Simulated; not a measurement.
**BHO (singlet): correlated methods under varied settings at distance B1–O2 = 1.137 Å**

Aim: run BHO (singlet) at one geometry under a spread of methods and options, and see what each costs and gives.

Program: an electronic-structure code, Gaussian basis. Level of theory: the settings change from run to run. These are calculated values, not measurements.

24 further runs of the same task are left out: 8 for a known fault of the program, 13 that didn't finish, 3 set aside as unsound or not needed. Runs told in other sessions of the task aren't counted.

### Step 1. The system

The geometry derives from a PBE0/def2-TZVP stationary point (not a proven minimum). One bond is set to the value named and the two fragments are kept rigid.

3 atoms, charge 0, spin multiplicity 1.

Atoms are counted from 1 here; the program's logs count them from 0.

Bond lengths: B1–O2 1.137 Å, O2–H3 0.952 Å. Angles: B1–O2–H3 180.0°.

As a file:

```mol
BHO
  3D, bonds by distance, orders not assigned

  3  2  0  0  0  0  0  0  0  0999 V2000
    0.0000    0.0000    1.0754 B   0  0
    0.0000    0.0000   -0.0616 O   0  0
    0.0000    0.0000   -1.0138 H   0  0
  1  2  8  0
  2  3  8  0
M  END
```

### Step 2. CCSDT on RHF/6-31G

in.yaml reads:

```yaml
crystal:
  periodic: [false, false, false]
  atoms:
    - {symbol: B, position_ang: [0.000000, 0.000000, 1.075412]}
    - {symbol: O, position_ang: [0.000000, 0.000000, -0.061588]}
    - {symbol: H, position_ang: [0.000000, 0.000000, -1.013823]}
basis:
  gaussian: {orbitals: 6-31G}
magnetization: {spin_polarized: false}
correlation: {method: ccsdt, electrons: outside_noble_gas, diis_vectors: 4}
output: {forces: true}
```

Command:

```console
$ dft run in.yaml --threads 1 --pin off --events-out ev --progress --plain --max-ram 2393MiB
```

The program printed (excerpt; [...] marks lines left out):

```text
Functional definition: HF
  name "HF"
  cite "Fock, Z. Phys. 61, 126 (1930) doi:10.1007/BF01340294"
  parent pbe
[...]
388 factors; integrals over basis functions are off by at most 7.6e-8 eV
[...]
mean field -2721.67179144 eV, -100.0195935200 hartree, gradient 2.8e-6 eV, S^2 0.000000; 0 other end points of the search recorded, 0 dependent functions left out
2 core orbitals not correlated: weight in the atoms' cores, before any rotation towards them, 1.000 or more for the frozen orbitals, at most 0.000 for the correlated occupied ones
reference -2721.67179144 eV, -100.0195935200 hartree; 5, 5 occupied and 13, 13 virtual orbitals, 388 factors
second order -4.29596911 eV of doubles, -0.00000000 eV of singles
cycle   1  -4.40604432 eV  change   -1.1e-1 eV  update   7.9e-2
[...]
cycle  14  -4.78763449 eV  change   -1.1e-6 eV  update   6.7e-7
[...]
Total energy: -2726.45942593 eV, -100.1955358424 hartree
Atom 0 at     0.000000     0.000000     1.075412 Å, force    -0.000000     0.000000    15.348770 eV/Å
Atom 1 at     0.000000     0.000000    -0.061588 Å, force     0.000000    -0.000000   -15.136906 eV/Å
Atom 2 at     0.000000     0.000000    -1.013823 Å, force     0.000000     0.000000    -0.211865 eV/Å
Dipole moment:     0.000000    -0.000000    -0.905410 e Å
```

Run time: 0.97 s. Hardware: 1 thread of Intel Xeon at 2.60GHz, shared host.

From the report: correlation -4.7876 eV; T1 0.015; largest double amplitude 0.12.

### Step 3. CCSD(T) on RHF/cc-pVTZ

Edit in.yaml of step 2 so:

```diff
@@ -7,5 +7,4 @@
 basis:
-  gaussian: {orbitals: 6-31G}
+  gaussian: {orbitals: cc-pVTZ}
 magnetization: {spin_polarized: false}
-correlation: {method: ccsdt, electrons: outside_noble_gas, diis_vectors: 4}
-output: {forces: true}
+correlation: {method: ccsd_t, electrons: outside_noble_gas}
```

Same command.

The program printed (excerpt; [...] marks lines left out):

```text
Functional definition: HF
  name "HF"
  cite "Fock, Z. Phys. 61, 126 (1930) doi:10.1007/BF01340294"
  parent pbe
[...]
445 factors; integrals over basis functions are off by at most 1.3e-3 eV
[...]
mean field -2724.19016854 eV, -100.1121421715 hartree, gradient 1.5e-6 eV, S^2 0.000000; 0 other end points of the search recorded, 0 dependent functions left out
2 core orbitals not correlated: weight in the atoms' cores, before any rotation towards them, 1.000 or more for the frozen orbitals, at most 0.000 for the correlated occupied ones
reference -2724.19016854 eV, -100.1121421715 hartree; 5, 5 occupied and 67, 67 virtual orbitals, 445 factors
second order -8.41593462 eV of doubles, -0.00000000 eV of singles
cycle   1  -8.51991540 eV  change   -1.0e-1 eV  update   6.6e-2
[...]
cycle  10  -8.79120630 eV  change    5.7e-6 eV  update   3.7e-6
perturbative correction -0.31690059 eV, -0.0116458818 hartree
Total energy: -2733.29827543 eV, -100.4468589258 hartree
```

It took 0.99 s on 1 thread of Intel Xeon at 2.60GHz, shared host.

From the report: correlation -9.1081 eV; T1 0.013; largest double amplitude 0.07.

### Step 4. BCCD/def2-mTZVP

Edit in.yaml of step 3 so:

```diff
@@ -7,4 +7,7 @@
 basis:
-  gaussian: {orbitals: cc-pVTZ}
+  gaussian: {orbitals: def2-mTZVP}
 magnetization: {spin_polarized: false}
-correlation: {method: ccsd_t, electrons: outside_noble_gas}
+hamiltonian: {xc: {name: PBE0}}
+correlation: {method: bccd, electrons: outside_noble_gas}
+scf: {lower_state_search: light}
+output: {forces: true}
```

Launched as before.

The program printed (excerpt; [...] marks lines left out):

```text
Functional definition: PBE0
  name "PBE0"
  cite "Adamo & Barone, J. Chem. Phys. 110, 6158 (1999) doi:10.1063/1.478522"
  cite "Perdew, Burke & Ernzerhof, Phys. Rev. Lett. 77, 3865 (1996) doi:10.1103/PhysRevLett.77.3865"
  parent pbe
[...]
424 factors; integrals over basis functions are off by at most 9.5e-4 eV
[...]
mean field -2735.18006258 eV, -100.5160133281 hartree, gradient 2.2e-6 eV, S^2 0.000000; 0 other end points of the search recorded, 0 dependent functions left out
2 core orbitals not correlated: weight in the atoms' cores, before any rotation towards them, 1.000 or more for the frozen orbitals, at most 0.000 for the correlated occupied ones
reference -2723.81265090 eV, -100.0982686540 hartree; 5, 5 occupied and 39, 39 virtual orbitals, 424 factors
second order -7.26964051 eV of doubles, -0.15315977 eV of singles
cycle   1  -7.32823792 eV  change    9.0e-2 eV  update   7.3e-2
[...]
cycle   9  -7.59709889 eV  change   -1.1e-5 eV  update   6.6e-6
[...]
Total energy: -2731.40974979 eV, -100.3774568888 hartree
Atom 0 at     0.000000     0.000000     1.075412 Å, force     0.000000     0.000000    12.919974 eV/Å
Atom 1 at     0.000000     0.000000    -0.061588 Å, force     0.000000     0.000000   -12.762925 eV/Å
Atom 2 at     0.000000     0.000000    -1.013823 Å, force     0.000000    -0.000000    -0.157050 eV/Å
Dipole moment:     0.000000     0.000000    -0.938330 e Å
```

It took 2 s on 1 thread of Intel Xeon at 2.60GHz, shared host.

From the report: correlation -7.5971 eV; largest double amplitude 0.06.

### Step 5. BCCD(T) on UHF/cc-pVDZ

in.yaml reads:

```yaml
crystal:
  periodic: [false, false, false]
  atoms:
    - {symbol: B, position_ang: [0.000000, 0.000000, 1.075412]}
    - {symbol: O, position_ang: [0.000000, 0.000000, -0.061588]}
    - {symbol: H, position_ang: [0.000000, 0.000000, -1.013823]}
basis:
  gaussian: {orbitals: cc-pVDZ}
magnetization: {spin_polarized: true, initial_magnetization: 0}
correlation: {method: bccd_t, electrons: outside_noble_gas}
accuracy: high
scf: {omitted_lower_state_checks: [cluster_reference]}
output: {forces: true}
```

The command is unchanged.

The program printed (excerpt; [...] marks lines left out):

```text
Functional definition: HF
  name "HF"
  cite "Fock, Z. Phys. 61, 126 (1930) doi:10.1007/BF01340294"
  parent pbe
[...]
615 factors; integrals over basis functions are off by at most 2.8e-9 eV
[...]
mean field -2723.12101514 eV, -100.0728515088 hartree, gradient 2.1e-8 eV, S^2 0.000000; 2 other end points of the search recorded, 0 dependent functions left out
2 core orbitals not correlated: weight in the atoms' cores, before any rotation towards them, 1.000 or more for the frozen orbitals, at most 0.000 for the correlated occupied ones
reference -2723.12101514 eV, -100.0728515088 hartree; 5, 5 occupied and 26, 26 virtual orbitals, 615 factors
second order -6.67133393 eV of doubles, -0.00000000 eV of singles
cycle   1  -6.89575708 eV  change   -2.2e-1 eV  update   6.9e-2
[...]
cycle  24  -7.14169502 eV  change  -1.2e-10 eV  update  2.8e-10
perturbative correction -0.19107862 eV, -0.0070220098 hartree
[...]
Total energy: -2730.45378878 eV, -100.3423259697 hartree
Atom 0 at     0.000000     0.000000     1.075412 Å, force    -0.000000    -0.000000    13.983534 eV/Å
Atom 1 at     0.000000     0.000000    -0.061588 Å, force     0.000000     0.000000   -13.897871 eV/Å
Atom 2 at     0.000000     0.000000    -1.013823 Å, force    -0.000000    -0.000000    -0.085663 eV/Å
Dipole moment:    -0.000000    -0.000000    -0.969613 e Å
Checks for a lower state left out: cluster_reference
```

Wall time 3.6 s (1 thread of Intel Xeon at 2.60GHz, shared host).

From the report: ⟨S²⟩ of the determinant 0.000 (pure singlet: 0.00); correlation -7.3328 eV; largest double amplitude 0.09.

### Step 6. CCSDT(Q)/B on RHF/STO-3G

in.yaml reads:

```yaml
crystal:
  periodic: [false, false, false]
  atoms:
    - {symbol: B, position_ang: [0.000000, 0.000000, 1.075412]}
    - {symbol: O, position_ang: [0.000000, 0.000000, -0.061588]}
    - {symbol: H, position_ang: [0.000000, 0.000000, -1.013823]}
basis:
  gaussian: {orbitals: STO-3G}
magnetization: {spin_polarized: false}
correlation: {method: ccsdt_q_b, electrons: outside_noble_gas}
scf: {lower_state_search: light}
```

The command is unchanged.

The program printed (excerpt; [...] marks lines left out):

```text
Functional definition: HF
  name "HF"
  cite "Fock, Z. Phys. 61, 126 (1930) doi:10.1007/BF01340294"
  parent pbe
[...]
168 factors; integrals over basis functions are off by at most 4.2e-8 eV
[...]
mean field -2685.40210557 eV, -98.6867071488 hartree, gradient 6.1e-6 eV, S^2 0.000000; 0 other end points of the search recorded, 0 dependent functions left out
2 core orbitals not correlated: weight in the atoms' cores, before any rotation towards them, 1.000 or more for the frozen orbitals, at most 0.000 for the correlated occupied ones
reference -2685.40210557 eV, -98.6867071488 hartree; 5, 5 occupied and 4, 4 virtual orbitals, 168 factors
second order -2.05588114 eV of doubles, -0.00000000 eV of singles
cycle   1  -2.26431108 eV  change   -2.1e-1 eV  update   8.4e-2
[...]
cycle  11  -2.66556496 eV  change    2.8e-8 eV  update   9.0e-7
perturbative correction 0.00490955 eV, 0.0001804226 hartree
Total energy: -2688.06276098 eV, -98.7844844318 hartree
```

It took 0.48 s on 1 thread of Intel Xeon at 2.60GHz, shared host.

From the report: correlation -2.6607 eV; T1 0.017; largest double amplitude 0.12.

### Step 7. CCSDT(Q) on UHF/cc-pVDZ

in.yaml reads:

```yaml
crystal:
  periodic: [false, false, false]
  atoms:
    - {symbol: B, position_ang: [0.000000, 0.000000, 1.075412]}
    - {symbol: O, position_ang: [0.000000, 0.000000, -0.061588]}
    - {symbol: H, position_ang: [0.000000, 0.000000, -1.013823]}
basis:
  gaussian: {orbitals: cc-pVDZ}
magnetization: {spin_polarized: true, initial_magnetization: 0}
correlation: {method: ccsdt_q, electrons: outside_noble_gas}
accuracy: high
```

Launched as before.

The program printed (excerpt; [...] marks lines left out):

```text
Functional definition: HF
  name "HF"
  cite "Fock, Z. Phys. 61, 126 (1930) doi:10.1007/BF01340294"
  parent pbe
[...]
615 factors; integrals over basis functions are off by at most 2.8e-9 eV
[...]
mean field -2723.12101514 eV, -100.0728515088 hartree, gradient 2.1e-8 eV, S^2 0.000000; 2 other end points of the search recorded, 0 dependent functions left out
2 core orbitals not correlated: weight in the atoms' cores, before any rotation towards them, 1.000 or more for the frozen orbitals, at most 0.000 for the correlated occupied ones
reference -2723.12101514 eV, -100.0728515088 hartree; 5, 5 occupied and 26, 26 virtual orbitals, 615 factors
second order -6.67133393 eV of doubles, -0.00000000 eV of singles
cycle   1  -6.89174122 eV  change   -2.2e-1 eV  update   7.7e-2
[...]
cycle  22  -7.34162368 eV  change   3.1e-10 eV  update  2.4e-10
perturbative correction -0.01711631 eV, -0.0006290129 hartree
Total energy: -2730.47975513 eV, -100.3432802155 hartree
```

It took 9 s on 1 thread of Intel Xeon at 2.60GHz, shared host.

From the report: ⟨S²⟩ of the determinant 0.000 (pure singlet: 0.00); correlation -7.3587 eV; T1 0.014; largest double amplitude 0.09.

### Step 8. All runs side by side

Where basis and cores are those of an earlier FCI/6-31G run (-2726.4727 eV), and the records show the same count of frozen orbitals and kind of state, the miss against it is given; a blank cell means that this couldn't be shown.

```csv
level,correlated,functions,energy (eV),from FCI (meV),time
CCSDT on RHF/6-31G,outside noble gas,20,-2726.4594,13.3,0.97 s
CCSD(T) on RHF/cc-pVTZ,outside noble gas,74,-2733.2983,,0.99 s
BCCD/def2-mTZVP (on PBE0 orbitals),outside noble gas,46,-2731.4097,,2 s
BCCD(T) on UHF/cc-pVDZ,outside noble gas,33,-2730.4538,,3.6 s
CCSDT(Q)/B on RHF/STO-3G,outside noble gas,11,-2688.0628,,0.48 s
CCSDT(Q) on UHF/cc-pVDZ,outside noble gas,33,-2730.4798,,9 s
```

### Step 9. Outcome

| quantity | value |
| --- | --- |
| runs | 6 |
| quickest | CCSDT(Q)/B on RHF/STO-3G, 0.48 s |
| slowest | CCSDT(Q) on UHF/cc-pVDZ, 9 s |

What this shows: Total energies in different bases, with other cores or another treatment of relativity can't be set against each other. CCSDT(Q) on UHF/cc-pVDZ took 19 times as long as CCSDT(Q)/B on RHF/STO-3G; the jobs differ in more than the method.
